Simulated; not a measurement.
**B2+ (doublet): one geometry, many settings at distance B1–B2 = 2.350 Å**

What do other methods and options give for B2+ (doublet) at this geometry, and how long do they take?

The runs use an electronic-structure code, Gaussian basis; the settings change from run to run.

16 further runs of the same task are left out: 13 that didn't finish, 3 set aside as unsound or not needed. Runs told in other sessions of the task aren't counted.

**1. What is computed**

The geometry derives from a PBE0/def2-TZVP stationary point (not a proven minimum). One bond is set to the value named and the two fragments are kept rigid.

2 atoms, charge 1, spin multiplicity 2.

Atoms are counted from 1 here; the program's logs count them from 0.

No contacts short enough for the rule that draws bonds.

Geometry (Å):

```xyz
2
charge 1, multiplicity 2
B     0.00000    0.00000    0.00000
B     0.00000    0.00000    2.35000
```

**2. CCSD on UHF/cc-pVTZ**

File in.yaml:

```yaml
crystal:
  periodic: [false, false, false]
  atoms:
    - {symbol: B, position_ang: [0.000000, 0.000000, 0.000000]}
    - {symbol: B, position_ang: [0.000000, 0.000000, 2.350000]}
basis:
  gaussian: {orbitals: cc-pVTZ}
total_charge: 1
magnetization: {spin_polarized: true, initial_magnetization: 1}
correlation: {method: ccsd, electrons: outside_noble_gas}
```

Command:

```sh
$ dft run in.yaml --threads 1 --pin off --events-out ev --progress --plain --max-ram 2393MiB
```

Standard output, cut to the lines that bear on the results:

```text
Functional definition: HF
  name "HF"
  cite "Fock, Z. Phys. 61, 126 (1930) doi:10.1007/BF01340294"
  parent pbe
[...]
361 factors; integrals over basis functions are off by at most 1.2e-3 eV
[...]
mean field -1328.82408280 eV, -48.8333843337 hartree, gradient 2.1e-6 eV, S^2 0.856527; 5 other end points of the search recorded, 0 dependent functions left out
determinant -1328.82408280 eV, -48.8333843337 hartree, with singles and doubles -1332.36449765 eV, -48.9634921795 hartree
determinant -1327.36917546 eV, -48.7799174752 hartree, with singles and doubles -1331.42886195 eV, -48.9291082018 hartree
2 core orbitals not correlated: weight in the atoms' cores, before any rotation towards them, 1.000 or more for the frozen orbitals, at most 0.000 for the correlated occupied ones
reference -1328.82408280 eV, -48.8333843337 hartree; 3, 2 occupied and 55, 56 virtual orbitals, 361 factors
second order -2.28061162 eV of doubles, -0.00000000 eV of singles
cycle   1  -3.42232917 eV  change   -1.2e-1 eV  update   2.7e-2
[...]
cycle  10  -3.45389304 eV  change    3.3e-6 eV  update   3.5e-6
Total energy: -1332.27797584 eV, -48.9603125616 hartree
```

Wall time 1.2 s (1 thread of Arm Neoverse V1, shared host).

From the report: ⟨S²⟩ of the determinant 0.857 (pure doublet: 0.75); correlation -3.4539 eV; T1 0.037; largest double amplitude 0.10.

**3. NEVPT2(5,6)/def2-mTZVP**

File in.yaml:

```yaml
crystal:
  periodic: [false, false, false]
  atoms:
    - {symbol: B, position_ang: [0.000000, 0.000000, 0.000000]}
    - {symbol: B, position_ang: [0.000000, 0.000000, 2.350000]}
basis:
  gaussian: {orbitals: def2-mTZVP}
total_charge: 1
magnetization: {spin_polarized: false, initial_magnetization: 1}
correlation: {method: sc_nevpt2, electrons: outside_noble_gas, active_space: {window: {electrons: 5, orbitals: 6}}}
accuracy: high
scf: {lower_state_search: off}
output: {forces: true}
```

The command is unchanged.

Standard output, cut to the lines that bear on the results:

```text
Functional definition: HF
  name "HF"
  cite "Fock, Z. Phys. 61, 126 (1930) doi:10.1007/BF01340294"
  parent pbe
[...]
688 factors; integrals over basis functions are off by at most 4.4e-9 eV
[...]
mean field -1328.36268770 eV, -48.8164283764 hartree, gradient 9.2e-9 eV, S^2 0.750000; 0 other end points of the search recorded, 0 dependent functions left out
reference -1328.36268770 eV, -48.8164283764 hartree; 5, 4 occupied and 33, 34 virtual orbitals, 688 factors
state -1330.23673627 eV, -48.8852983912 hartree
state -1330.23673627 eV, -48.8852983912 hartree; corrected -1331.27220633 eV, -48.9233512139 hartree
[...]
Total energy: -1331.27220633 eV, -48.9233512139 hartree
Atom 0 at     0.000000     0.000000     0.000000 Å, force     0.000000     0.000000     0.454951 eV/Å
Atom 1 at     0.000000     0.000000     2.350000 Å, force    -0.000000    -0.000000    -0.454951 eV/Å
Dipole moment:    -0.000000    -0.000000    -0.000000 e Å
Checks for a lower state left out: stability, starts, cluster_reference, orbital_swaps, neighbouring_geometries, increment
```

It took 1.3 s on 1 thread of Arm Neoverse V1, shared host.

From the report: 76 determinants; active occupations 1.95, 1.87, 0.99, 0.08, 0.07, 0.05.

**4. CCSD(T) on ROHF/6-31++G****

File in.yaml:

```yaml
crystal:
  periodic: [false, false, false]
  atoms:
    - {symbol: B, position_ang: [0.000000, 0.000000, 0.000000]}
    - {symbol: B, position_ang: [0.000000, 0.000000, 2.350000]}
basis:
  gaussian: {orbitals: "6-31++G**"}
total_charge: 1
magnetization: {spin_polarized: false, initial_magnetization: 1}
correlation: {method: ccsd_t, electrons: all}
output: {forces: true}
```

Launched as before.

Standard output, cut to the lines that bear on the results:

```text
Functional definition: HF
  name "HF"
  cite "Fock, Z. Phys. 61, 126 (1930) doi:10.1007/BF01340294"
  parent pbe
[...]
326 factors; integrals over basis functions are off by at most 1.0e-3 eV
[...]
mean field -1328.18019264 eV, -48.8097218068 hartree, gradient 2.4e-6 eV, S^2 0.750000; 6 other end points of the search recorded, 0 dependent functions left out
[...]
determinant -1328.18019264 eV, -48.8097218068 hartree, with singles and doubles -1332.02681889 eV, -48.9510827138 hartree
determinant -1327.03470855 eV, -48.7676260429 hartree, with singles and doubles -1331.01907725 eV, -48.9140488918 hartree
determinant -1324.98345321 eV, -48.6922437993 hartree, with singles and doubles -1329.35562765 eV, -48.8529182463 hartree
reference -1328.18019264 eV, -48.8097218068 hartree; 5, 4 occupied and 33, 34 virtual orbitals, 326 factors
second order -2.47130132 eV of doubles, -0.15071895 eV of singles
cycle   1  -3.75435767 eV  change   -1.8e-1 eV  update   2.2e-2
[...]
cycle  14  -3.76331983 eV  change   -7.3e-9 eV  update   6.0e-8
perturbative correction -0.09289165 eV, -0.0034137051 hartree
[...]
Total energy: -1332.03640413 eV, -48.9514349649 hartree
Atom 0 at     0.000000     0.000000     0.000000 Å, force    -0.000000     0.000000     0.527375 eV/Å
Atom 1 at     0.000000     0.000000     2.350000 Å, force     0.000000    -0.000000    -0.527375 eV/Å
Dipole moment:    -0.000000    -0.000000    -0.000000 e Å
```

It took 2.2 s on 1 thread of Arm Neoverse V1, shared host.

From the report: correlation -3.8562 eV; T1 0.028; largest double amplitude 0.11.

**5. CCSDT(Q)/B on ROHF/def2-SVPD**

File in.yaml:

```yaml
crystal:
  periodic: [false, false, false]
  atoms:
    - {symbol: B, position_ang: [0.000000, 0.000000, 0.000000]}
    - {symbol: B, position_ang: [0.000000, 0.000000, 2.350000]}
basis:
  gaussian: {orbitals: def2-SVPD}
total_charge: 1
magnetization: {spin_polarized: false, initial_magnetization: 1}
correlation: {method: ccsdt_q_b, electrons: valence}
```

Launched as before.

Standard output, cut to the lines that bear on the results:

```text
Functional definition: HF
  name "HF"
  cite "Fock, Z. Phys. 61, 126 (1930) doi:10.1007/BF01340294"
  parent pbe
[...]
694 factors; integrals over basis functions are off by at most 1.6e-7 eV
[...]
mean field -1326.65177636 eV, -48.7535535443 hartree, gradient 1.0e-5 eV, S^2 0.750000; 7 other end points of the search recorded, 0 dependent functions left out
[...]
determinant -1326.65177636 eV, -48.7535535443 hartree, with singles and doubles -1330.29370994 eV, -48.8873921348 hartree
determinant -1325.51533442 eV, -48.7117900735 hartree, with singles and doubles -1329.37735784 eV, -48.8537168164 hartree
determinant -1323.43777805 eV, -48.6354412849 hartree, with singles and doubles -1327.70923612 eV, -48.7924144737 hartree
2 core orbitals not correlated: weight in the atoms' cores, before any rotation towards them, 1.000 or more for the frozen orbitals, at most 0.000 for the correlated occupied ones
reference -1326.65177636 eV, -48.7535535443 hartree; 3, 2 occupied and 35, 36 virtual orbitals, 694 factors
second order -2.25693230 eV of doubles, -0.15677941 eV of singles
cycle   1  -3.09424289 eV  change   -6.7e-1 eV  update   9.8e-2
[...]
cycle  17  -3.74709263 eV  change   -3.5e-7 eV  update   2.7e-7
perturbative correction -0.00338917 eV, -0.0001245497 hartree
Total energy: -1330.40225816 eV, -48.8913812084 hartree
```

Wall time 12 s (1 thread of Arm Neoverse V1, shared host).

From the report: correlation -3.7505 eV; T1 0.039; largest double amplitude 0.13.

**6. MRCISD+Q(relaxed)(1,7)/6-31G***

File in.yaml:

```yaml
crystal:
  periodic: [false, false, false]
  atoms:
    - {symbol: B, position_ang: [0.000000, 0.000000, 0.000000]}
    - {symbol: B, position_ang: [0.000000, 0.000000, 2.350000]}
basis:
  gaussian: {orbitals: "6-31G*"}
total_charge: 1
magnetization: {spin_polarized: false, initial_magnetization: 1}
hamiltonian: {pseudopotentials: {relativity: scalar}}
correlation: {method: fic_mrcisd_q_relaxed, electrons: outside_noble_gas, active_space: {window: {electrons: 1, orbitals: 7}, states: [{multiplicity: 2, weights: [1, 1, 1, 1]}]}}
```

Same command.

Standard output, cut to the lines that bear on the results:

```text
Functional definition: HF
  name "HF"
  cite "Fock, Z. Phys. 61, 126 (1930) doi:10.1007/BF01340294"
  parent pbe
[...]
489 factors; integrals over basis functions are off by at most 8.7e-8 eV
[...]
mean field -1328.51981750 eV, -48.8222027900 hartree, gradient 7.6e-7 eV, S^2 0.750000; 4 other end points of the search recorded, 0 dependent functions left out
reference -1328.51981750 eV, -48.8222027900 hartree; 5, 4 occupied and 25, 26 virtual orbitals, 489 factors
state -1328.48816727 eV, -48.8210396655 hartree
state -1327.36268929 eV, -48.7796791125 hartree
state -1327.36254382 eV, -48.7796737666 hartree
state -1325.29904030 eV, -48.7038414112 hartree
contracted CI cycle   1: correlation 0.00000000 eV, 0.0000000000 hartree, residual 1.11e1 eV
contracted CI cycle   2: correlation -2.92140907 eV, -0.1073598032 hartree, residual 3.62e0 eV
contracted CI cycle   3: correlation -3.31407505 eV, -0.1217900117 hartree, residual 1.54e0 eV
[...]
contracted CI cycle   7: correlation -3.89752964 eV, -0.1432315726 hartree, residual 4.71e-2 eV
contracted CI cycle   8: correlation -3.89759892 eV, -0.1432341183 hartree, residual 2.03e-2 eV
contracted CI cycle   9: correlation -3.89761084 eV, -0.1432345566 hartree, residual 7.94e-3 eV
contracted CI cycle  10: correlation -3.89761244 eV, -0.1432346154 hartree, residual 2.87e-3 eV
contracted CI cycle  11: correlation -3.89761267 eV, -0.1432346237 hartree, residual 1.09e-3 eV
contracted CI cycle  12: correlation -3.89761270 eV, -0.1432346248 hartree, residual 4.25e-4 eV
contracted CI cycle  13: correlation -3.89761271 eV, -0.1432346250 hartree, residual 1.78e-4 eV
contracted CI cycle  14: correlation -3.89761271 eV, -0.1432346251 hartree, residual 5.50e-5 eV
state -1325.29904030 eV, -48.7038414112 hartree; corrected -1330.14719165 eV, -48.8820076868 hartree
WARN: 3 active orbitals are nearly empty or full. The corrections depend on them more than the energy does, and are more stable in an active space without them
Total energy: -1331.37267163 eV, -48.9270432455 hartree
Relativity: scalar
```

Run time: 3.4 s. Hardware: 1 thread of Arm Neoverse V1, shared host.

From the report: 2 determinants; active occupations (of the averaged states) 0.25, 0.25, 0.25, 0.25, 0.00, 0.00, 0.00. The report marks this result as in doubt.

**7. BCCD(T) on UHF/6-31++G****

File in.yaml:

```yaml
crystal:
  periodic: [false, false, false]
  atoms:
    - {symbol: B, position_ang: [0.000000, 0.000000, 0.000000]}
    - {symbol: B, position_ang: [0.000000, 0.000000, 2.350000]}
basis:
  gaussian: {orbitals: "6-31++G**"}
total_charge: 1
magnetization: {spin_polarized: true, initial_magnetization: 1}
correlation: {method: bccd_t, electrons: valence}
```

Launched as before.

Standard output, cut to the lines that bear on the results:

```text
Functional definition: HF
  name "HF"
  cite "Fock, Z. Phys. 61, 126 (1930) doi:10.1007/BF01340294"
  parent pbe
[...]
326 factors; integrals over basis functions are off by at most 1.0e-3 eV
[...]
mean field -1328.57966534 eV, -48.8244021575 hartree, gradient 4.6e-6 eV, S^2 0.855229; 5 other end points of the search recorded, 0 dependent functions left out
determinant -1328.57966534 eV, -48.8244021575 hartree, with singles and doubles -1331.83406286 eV, -48.9439990607 hartree
determinant -1327.07252702 eV, -48.7690158459 hartree, with singles and doubles -1330.83472425 eV, -48.9072740439 hartree
2 core orbitals not correlated: weight in the atoms' cores, before any rotation towards them, 1.000 or more for the frozen orbitals, at most 0.000 for the correlated occupied ones
reference -1328.57966534 eV, -48.8244021575 hartree; 3, 2 occupied and 33, 34 virtual orbitals, 326 factors
second order -1.97527548 eV of doubles, -0.00000000 eV of singles
cycle   1  -3.17672562 eV  change   -4.2e-2 eV  update   2.3e-2
[...]
cycle   9  -3.17338055 eV  change   -9.3e-8 eV  update   5.9e-6
perturbative correction -0.07965487 eV, -0.0029272624 hartree
Total energy: -1331.83270075 eV, -48.9439490041 hartree
```

It took 0.87 s on 1 thread of Arm Neoverse V1, shared host.

From the report: ⟨S²⟩ of the determinant 0.855 (pure doublet: 0.75); correlation -3.2530 eV; largest double amplitude 0.10.

**8. CCSD on ROHF/cc-pVTZ**

File in.yaml:

```yaml
crystal:
  periodic: [false, false, false]
  atoms:
    - {symbol: B, position_ang: [0.000000, 0.000000, 0.000000]}
    - {symbol: B, position_ang: [0.000000, 0.000000, 2.350000]}
basis:
  gaussian: {orbitals: cc-pVTZ}
total_charge: 1
magnetization: {spin_polarized: false, initial_magnetization: 1}
correlation: {method: ccsd, electrons: outside_noble_gas}
```

Launched as before.

Standard output, cut to the lines that bear on the results:

```text
Functional definition: HF
  name "HF"
  cite "Fock, Z. Phys. 61, 126 (1930) doi:10.1007/BF01340294"
  parent pbe
[...]
361 factors; integrals over basis functions are off by at most 1.2e-3 eV
[...]
mean field -1328.41550329 eV, -48.8183693137 hartree, gradient 4.5e-6 eV, S^2 0.750000; 6 other end points of the search recorded, 0 dependent functions left out
[...]
determinant -1328.41550329 eV, -48.8183693137 hartree, with singles and doubles -1332.37718262 eV, -48.9639583436 hartree
determinant -1327.30928153 eV, -48.7777164138 hartree, with singles and doubles -1331.43449026 eV, -48.9293150382 hartree
determinant -1325.18562092 eV, -48.6996733258 hartree, with singles and doubles -1329.75983139 eV, -48.8677724600 hartree
2 core orbitals not correlated: weight in the atoms' cores, before any rotation towards them, 1.000 or more for the frozen orbitals, at most 0.000 for the correlated occupied ones
reference -1328.41550329 eV, -48.8183693137 hartree; 3, 2 occupied and 55, 56 virtual orbitals, 361 factors
second order -2.58758223 eV of doubles, -0.15249854 eV of singles
cycle   1  -3.81401755 eV  change   -1.0e-1 eV  update   2.6e-2
[...]
cycle  10  -3.84585369 eV  change    4.9e-6 eV  update   3.0e-6
Total energy: -1332.26135698 eV, -48.9597018300 hartree
```

It took 1.2 s on 1 thread of Arm Neoverse V1, shared host.

From the report: correlation -3.8459 eV; T1 0.039; largest double amplitude 0.11.

**9. CCSDT/STO-3G**

File in.yaml:

```yaml
crystal:
  periodic: [false, false, false]
  atoms:
    - {symbol: B, position_ang: [0.000000, 0.000000, 0.000000]}
    - {symbol: B, position_ang: [0.000000, 0.000000, 2.350000]}
basis:
  gaussian: {orbitals: STO-3G}
total_charge: 1
magnetization: {spin_polarized: false, initial_magnetization: 1}
hamiltonian: {xc: {name: PBE}}
correlation: {method: ccsdt, electrons: outside_noble_gas}
accuracy: high
```

The command is unchanged.

Standard output, cut to the lines that bear on the results:

```text
Functional definition: PBE
  name "PBE"
  cite "Perdew, Burke & Ernzerhof, Phys. Rev. Lett. 77, 3865 (1996) doi:10.1103/PhysRevLett.77.3865"
  parent pbe
[...]
149 factors; integrals over basis functions are off by at most 1.8e-8 eV
[...]
mean field -1316.02096424 eV, -48.3628784046 hartree, gradient 3.2e-8 eV, S^2 0.750000; 6 other end points of the search recorded, 0 dependent functions left out
[...]
2 core orbitals not correlated: weight in the atoms' cores, before any rotation towards them, 1.000 or more for the frozen orbitals, at most 0.000 for the correlated occupied ones
reference -1311.10618163 eV, -48.1822634754 hartree; 3, 2 occupied and 5, 6 virtual orbitals, 149 factors
second order -1.52763301 eV of doubles, -0.22961691 eV of singles
cycle   1  -2.43420584 eV  change   -6.7e-1 eV  update   1.0e-1
[...]
cycle  27  -3.07450392 eV  change   9.1e-11 eV  update  4.6e-10
Total energy: -1314.18068555 eV, -48.2952494104 hartree
```

Run time: 1.8 s. Hardware: 1 thread of Arm Neoverse V1, shared host.

From the report: correlation -3.0745 eV; T1 0.034; largest double amplitude 0.14. The orbitals are Kohn-Sham ones, so correlation energy and T1 don't compare with those on Hartree-Fock orbitals.

**10. CCSD(T)/def2-TZVP**

File in.yaml:

```yaml
crystal:
  periodic: [false, false, false]
  atoms:
    - {symbol: B, position_ang: [0.000000, 0.000000, 0.000000]}
    - {symbol: B, position_ang: [0.000000, 0.000000, 2.350000]}
basis:
  gaussian: {orbitals: def2-TZVP}
total_charge: 1
magnetization: {spin_polarized: false, initial_magnetization: 1}
hamiltonian: {xc: {name: B3LYP}}
correlation: {method: ccsd_t, electrons: outside_noble_gas}
accuracy: high
output: {forces: true}
```

Launched as before.

Standard output, cut to the lines that bear on the results:

```text
Functional definition: B3LYP
  name "B3LYP"
  cite "Stephens, Devlin, Chabalowski & Frisch, J. Phys. Chem. 98, 11623 (1994) doi:10.1021/j100096a001"
  cite "Becke, Phys. Rev. A 38, 3098 (1988) doi:10.1103/PhysRevA.38.3098"
  cite "Lee, Yang & Parr, Phys. Rev. B 37, 785 (1988) doi:10.1103/PhysRevB.37.785"
  cite "Vosko, Wilk & Nusair, Can. J. Phys. 58, 1200 (1980) doi:10.1139/p80-159"
[...]
856 factors; integrals over basis functions are off by at most 3.1e-9 eV
[...]
mean field -1335.75311586 eV, -49.0880216020 hartree, gradient 1.8e-8 eV, S^2 0.750000; 2 other end points of the search recorded, 0 dependent functions left out
[...]
2 core orbitals not correlated: weight in the atoms' cores, before any rotation towards them, 1.000 or more for the frozen orbitals, at most 0.000 for the correlated occupied ones
reference -1328.25640144 eV, -48.8125224285 hartree; 3, 2 occupied and 57, 58 virtual orbitals, 856 factors
second order -2.64228350 eV of doubles, -0.28663387 eV of singles
cycle   1  -3.48227978 eV  change   -5.5e-1 eV  update   8.6e-2
[...]
cycle  27  -3.95539374 eV  change  -5.6e-10 eV  update  2.4e-10
perturbative correction -0.12485912 eV, -0.0045884879 hartree
[...]
Total energy: -1332.33665430 eV, -48.9624689554 hartree
Atom 0 at     0.000000     0.000000     0.000000 Å, force     0.000000     0.000000     0.471670 eV/Å
Atom 1 at     0.000000     0.000000     2.350000 Å, force    -0.000000     0.000000    -0.471670 eV/Å
Dipole moment:     0.000000    -0.000000    -0.000000 e Å
```

It took 18 s on 1 thread of Arm Neoverse V1, shared host; peak memory 0.44 GiB.

From the report: correlation -4.0803 eV; T1 0.037; largest double amplitude 0.11. The orbitals are Kohn-Sham ones, so correlation energy and T1 don't compare with those on Hartree-Fock orbitals.

**11. The runs in one table**

Where basis and cores are those of an earlier FCI/cc-pVTZ run (-1332.4107 eV), and the records show the same count of frozen orbitals and kind of state, the miss against it is given; a blank cell means that this couldn't be shown. † marks a result that the program doubts.

```csv
level,correlated,functions,energy (eV),from FCI (meV),time
CCSD on UHF/cc-pVTZ,outside noble gas,60,-1332.2780,132.7,1.2 s
"NEVPT2(5,6)/def2-mTZVP",outside noble gas,38,-1331.2722,,1.3 s
CCSD(T) on ROHF/6-31++G**,all,38,-1332.0364,,2.2 s
CCSDT(Q)/B on ROHF/def2-SVPD,valence,40,-1330.4023,,12 s
"MRCISD+Q(relaxed)(1,7)/6-31G* (mean of several states, relativity set) †",outside noble gas,30,-1331.3727,,3.4 s
BCCD(T) on UHF/6-31++G**,valence,38,-1331.8327,,0.87 s
CCSD on ROHF/cc-pVTZ,outside noble gas,60,-1332.2614,149.4,1.2 s
CCSDT/STO-3G (on PBE orbitals),outside noble gas,10,-1314.1807,,1.8 s
CCSD(T)/def2-TZVP (on B3LYP orbitals),outside noble gas,62,-1332.3367,,18 s
```

**12. What came out**

| quantity | value |
| --- | --- |
| runs | 9 |
| quickest | BCCD(T) on UHF/6-31++G**, 0.87 s |
| slowest | CCSD(T)/def2-TZVP (on B3LYP orbitals), 18 s |

In words: Total energies in different bases, with other cores or another treatment of relativity can't be set against each other. CCSD(T)/def2-TZVP (on B3LYP orbitals) took 21 times as long as BCCD(T) on UHF/6-31++G**; the jobs differ in more than the method. Among the correlated runs with a miss given, it spans +133 to +149 meV.
